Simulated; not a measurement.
**CH₂Li (doublet): correlated methods under varied settings at distance C1–Li2 = 2.340 Å**

What do other methods and options give for CH₂Li (doublet) at this geometry, and how long do they take?

Program: an electronic-structure code, Gaussian basis. Level of theory: the settings change from run to run. These are calculated values, not measurements.

51 further runs of the same task are left out: 33 for a known fault of the program, 12 that didn't finish, 6 set aside as unsound or not needed. Runs told in other sessions of the task aren't counted.

**1. The system**

The geometry derives from a PBE0/def2-TZVP stationary point (not a proven minimum). One bond is set to the value named and the two fragments are kept rigid.

4 atoms, charge 0, spin multiplicity 2.

Atoms are counted from 1 here; the program's logs count them from 0.

Bond lengths: C1–Li2 2.340 Å, C1–H3 1.100 Å, C1–H4 1.100 Å. Angles: Li2–C1–H3 127.2°, Li2–C1–H4 127.2°, H3–C1–H4 105.6°.

As a file:

```xyz
4
CH2Li
C     0.0000    0.0000    0.7107
Li    0.0000    0.0000   -1.6293
H     0.0000    0.8762    1.3757
H     0.0000   -0.8762    1.3757
```

**2. CCSD(T) on ROHF/6-31G**

Input file in.yaml:

```yaml
crystal:
  periodic: [false, false, false]
  atoms:
    - {symbol: C, position_ang: [0.000000, 0.000000, 0.710681]}
    - {symbol: Li, position_ang: [0.000000, 0.000000, -1.629319]}
    - {symbol: H, position_ang: [0.000000, 0.876160, 1.375736]}
    - {symbol: H, position_ang: [0.000000, -0.876160, 1.375736]}
basis:
  gaussian: {orbitals: 6-31G}
magnetization: {spin_polarized: false, initial_magnetization: 1}
correlation: {method: ccsd_t, electrons: outside_noble_gas}
scf: {lower_state_search: off}
```

Run with:

```sh
$ dft run in.yaml --threads 1 --pin off --events-out ev --progress --plain --max-ram 2393MiB
```

The log of the run, shortened:

```text
Functional definition: HF
  name "HF"
  cite "Fock, Z. Phys. 61, 126 (1930) doi:10.1007/BF01340294"
  parent pbe
[...]
317 factors; integrals over basis functions are off by at most 2.8e-4 eV
[...]
mean field -1261.59213337 eV, -46.3626557635 hartree, gradient 9.7e-7 eV, S^2 0.750000; 0 other end points of the search recorded, 0 dependent functions left out
2 core orbitals not correlated: weight in the atoms' cores, before any rotation towards them, 1.000 or more for the frozen orbitals, at most 0.000 for the correlated occupied ones
reference -1261.59213337 eV, -46.3626557635 hartree; 4, 3 occupied and 16, 17 virtual orbitals, 317 factors
second order -2.25190898 eV of doubles, -0.03370509 eV of singles
cycle   1  -2.58933159 eV  change   -3.0e-1 eV  update   6.2e-2
[...]
cycle  14  -2.80170782 eV  change    2.8e-6 eV  update   6.1e-6
perturbative correction -0.05989912 eV, -0.0022012522 hartree
Total energy: -1264.45374031 eV, -46.4678178789 hartree
Checks for a lower state left out: stability, starts, cluster_reference, orbital_swaps, neighbouring_geometries, increment
```

Run time: 0.36 s. Hardware: 1 thread of AMD EPYC 7B13, shared host.

From the report: correlation -2.8616 eV; T1 0.036; largest double amplitude 0.05.

**3. MRCISD+Q(relaxed)(9,6)/STO-3G**

in.yaml, as its differences from that of step 2:

```diff
@@ -8,5 +8,5 @@
 basis:
-  gaussian: {orbitals: 6-31G}
+  gaussian: {orbitals: STO-3G}
 magnetization: {spin_polarized: false, initial_magnetization: 1}
-correlation: {method: ccsd_t, electrons: outside_noble_gas}
+correlation: {method: fic_mrcisd_q_relaxed, electrons: valence, active_space: {window: {electrons: 9, orbitals: 6}}}
 scf: {lower_state_search: off}
```

The command is unchanged.

The log of the run, shortened:

```text
Functional definition: HF
  name "HF"
  cite "Fock, Z. Phys. 61, 126 (1930) doi:10.1007/BF01340294"
  parent pbe
[...]
149 factors; integrals over basis functions are off by at most 6.9e-4 eV
[...]
mean field -1244.42191818 eV, -45.7316619935 hartree, gradient 7.5e-7 eV, S^2 0.750000; 0 other end points of the search recorded, 0 dependent functions left out
reference -1244.42191818 eV, -45.7316619935 hartree; 6, 5 occupied and 6, 7 virtual orbitals, 149 factors
state -1246.06677879 eV, -45.7921095060 hartree
contracted CI cycle   1: correlation 0.00000000 eV, 0.0000000000 hartree, residual 7.93e0 eV
contracted CI cycle   2: correlation -1.34443300 eV, -0.0494070015 hartree, residual 2.27e0 eV
contracted CI cycle   3: correlation -1.46184681 eV, -0.0537218795 hartree, residual 6.93e-1 eV
contracted CI cycle   4: correlation -1.47783250 eV, -0.0543093425 hartree, residual 2.20e-1 eV
contracted CI cycle   5: correlation -1.47901097 eV, -0.0543526507 hartree, residual 7.51e-2 eV
contracted CI cycle   6: correlation -1.47919496 eV, -0.0543594121 hartree, residual 3.20e-2 eV
contracted CI cycle   7: correlation -1.47923133 eV, -0.0543607489 hartree, residual 1.14e-2 eV
contracted CI cycle   8: correlation -1.47923527 eV, -0.0543608935 hartree, residual 3.41e-3 eV
contracted CI cycle   9: correlation -1.47923561 eV, -0.0543609062 hartree, residual 1.14e-3 eV
contracted CI cycle  10: correlation -1.47923566 eV, -0.0543609079 hartree, residual 5.00e-4 eV
contracted CI cycle  11: correlation -1.47923567 eV, -0.0543609083 hartree, residual 2.45e-4 eV
state -1246.06677879 eV, -45.7921095060 hartree; corrected -1247.62341355 eV, -45.8493147785 hartree
Total energy: -1247.62341355 eV, -45.8493147785 hartree
Checks for a lower state left out: stability, starts, cluster_reference, orbital_swaps, neighbouring_geometries, increment
```

It took 0.63 s on 1 thread of AMD EPYC 7B13, shared host.

From the report: 23 determinants; active occupations 2.00, 2.00, 2.00, 1.89, 1.00, 0.11.

**4. NEVPT4(SD)(3,3)/6-31G**

Input file in.yaml:

```yaml
crystal:
  periodic: [false, false, false]
  atoms:
    - {symbol: C, position_ang: [0.000000, 0.000000, 0.710681]}
    - {symbol: Li, position_ang: [0.000000, 0.000000, -1.629319]}
    - {symbol: H, position_ang: [0.000000, 0.876160, 1.375736]}
    - {symbol: H, position_ang: [0.000000, -0.876160, 1.375736]}
basis:
  gaussian: {orbitals: 6-31G}
magnetization: {spin_polarized: false, initial_magnetization: 1}
hamiltonian: {pseudopotentials: {relativity: scalar}}
correlation: {method: fic_nevpt4_sd, electrons: valence, active_space: {window: {electrons: 3, orbitals: 3}}}
accuracy: high
scf: {lower_state_search: full}
```

The command is unchanged.

The log of the run, shortened:

```text
Functional definition: HF
  name "HF"
  cite "Fock, Z. Phys. 61, 126 (1930) doi:10.1007/BF01340294"
  parent pbe
[...]
529 factors; integrals over basis functions are off by at most 3.0e-9 eV
[...]
mean field -1261.99450843 eV, -46.3774427741 hartree, gradient 1.1e-8 eV, S^2 0.750000; 7 other end points of the search recorded, 0 dependent functions left out
reference -1261.99450843 eV, -46.3774427741 hartree; 6, 5 occupied and 16, 17 virtual orbitals, 529 factors
state -1262.47314583 eV, -46.3950323743 hartree
state -1262.47314583 eV, -46.3950323743 hartree; corrected -1264.79963703 eV, -46.4805293490 hartree
state -1262.45322802 eV, -46.3943004083 hartree
state -1262.45322802 eV, -46.3943004083 hartree; corrected -1264.74662689 eV, -46.4785812621 hartree
state -1262.47314583 eV, -46.3950323743 hartree; corrected -1264.79963703 eV, -46.4805293490 hartree
the orbitals are reached from a further start. From the first start the search ends at -1262.45322573 eV, -46.3943003242 hartree
Total energy: -1264.79963703 eV, -46.4805293490 hartree
Relativity: scalar
```

Wall time 1.1 s (1 thread of AMD EPYC 7B13, shared host).

From the report: 5 determinants; active occupations 1.95, 1.00, 0.05.

**5. CCSDT(Q) on UHF/6-31G**

Input file in.yaml:

```yaml
crystal:
  periodic: [false, false, false]
  atoms:
    - {symbol: C, position_ang: [0.000000, 0.000000, 0.710681]}
    - {symbol: Li, position_ang: [0.000000, 0.000000, -1.629319]}
    - {symbol: H, position_ang: [0.000000, 0.876160, 1.375736]}
    - {symbol: H, position_ang: [0.000000, -0.876160, 1.375736]}
basis:
  gaussian: {orbitals: 6-31G}
magnetization: {spin_polarized: true, initial_magnetization: 1}
correlation: {method: ccsdt_q, electrons: outside_noble_gas}
scf: {lower_state_search: full}
output: {forces: true}
```

Launched as before.

The log of the run, shortened:

```text
Functional definition: HF
  name "HF"
  cite "Fock, Z. Phys. 61, 126 (1930) doi:10.1007/BF01340294"
  parent pbe
[...]
498 factors; integrals over basis functions are off by at most 1.7e-7 eV
[...]
mean field -1261.68619025 eV, -46.3661122902 hartree, gradient 3.1e-6 eV, S^2 0.803714; 14 other end points of the search recorded, 0 dependent functions left out
determinant -1261.68619025 eV, -46.3661122902 hartree, with singles and doubles -1264.39004963 eV, -46.4654772897 hartree
determinant -1260.04769221 eV, -46.3058985978 hartree, with singles and doubles -1262.42730418 eV, -46.3933477246 hartree
determinant -1259.70034815 eV, -46.2931339391 hartree, with singles and doubles -1262.28391761 eV, -46.3880783656 hartree
determinant -1259.15203948 eV, -46.2729839669 hartree, with singles and doubles -1261.65185393 eV, -46.3648504537 hartree
[...]
2 core orbitals not correlated: weight in the atoms' cores, before any rotation towards them, 1.000 or more for the frozen orbitals, at most 0.000 for the correlated occupied ones
reference -1261.68619025 eV, -46.3661122902 hartree; 4, 3 occupied and 16, 17 virtual orbitals, 498 factors
second order -2.20625857 eV of doubles, -0.00000000 eV of singles
cycle   1  -2.49678145 eV  change   -2.9e-1 eV  update   6.1e-2
[...]
cycle  24  -2.78034109 eV  change   -2.8e-7 eV  update   5.7e-7
perturbative correction -0.00536039 eV, -0.0001969906 hartree
[...]
Total energy: -1264.47189173 eV, -46.4684849314 hartree
Atom 0 at     0.000000     0.000000     0.710681 Å, force    -0.000000    -0.000000    -1.185267 eV/Å
Atom 1 at     0.000000     0.000000    -1.629319 Å, force     0.000000     0.000000     1.473554 eV/Å
Atom 2 at     0.000000     0.876160     1.375736 Å, force    -0.000000     0.590501    -0.144144 eV/Å
Atom 3 at     0.000000    -0.876160     1.375736 Å, force     0.000000    -0.590501    -0.144144 eV/Å
Dipole moment:    -0.000000    -0.000000    -1.130604 e Å
```

Wall time 11 s (1 thread of AMD EPYC 7B13, shared host).

From the report: ⟨S²⟩ of the determinant 0.804 (pure doublet: 0.75); correlation -2.7857 eV; T1 0.033; largest double amplitude 0.06.

**6. The runs in one table**

Where basis and cores are those of an earlier FCI/6-31G run (-1264.4712 eV), and the records show the same count of frozen orbitals and kind of state, the miss against it is given; a blank cell means that this couldn't be shown.

| level | correlated | functions | energy (eV) | from FCI (meV) | time |
| --- | --- | --- | --- | --- | --- |
| CCSD(T) on ROHF/6-31G | outside noble gas | 22 | -1264.4537 | 17.4 | 0.36 s |
| MRCISD+Q(relaxed)(9,6)/STO-3G | valence | 12 | -1247.6234 |  | 0.63 s |
| NEVPT4(SD)(3,3)/6-31G (relativity set) | valence | 22 | -1264.7996 |  | 1.1 s |
| CCSDT(Q) on UHF/6-31G | outside noble gas | 22 | -1264.4719 | -0.7 | 11 s |

**7. What came out**

| quantity | value |
| --- | --- |
| runs | 4 |
| quickest | CCSD(T) on ROHF/6-31G, 0.36 s |
| slowest | CCSDT(Q) on UHF/6-31G, 11 s |

In words: Total energies in different bases, with other cores or another treatment of relativity can't be set against each other. CCSDT(Q) on UHF/6-31G took 31 times as long as CCSD(T) on ROHF/6-31G; the jobs differ in more than the method. Among the correlated runs with a miss given, it spans -1 to +17 meV.
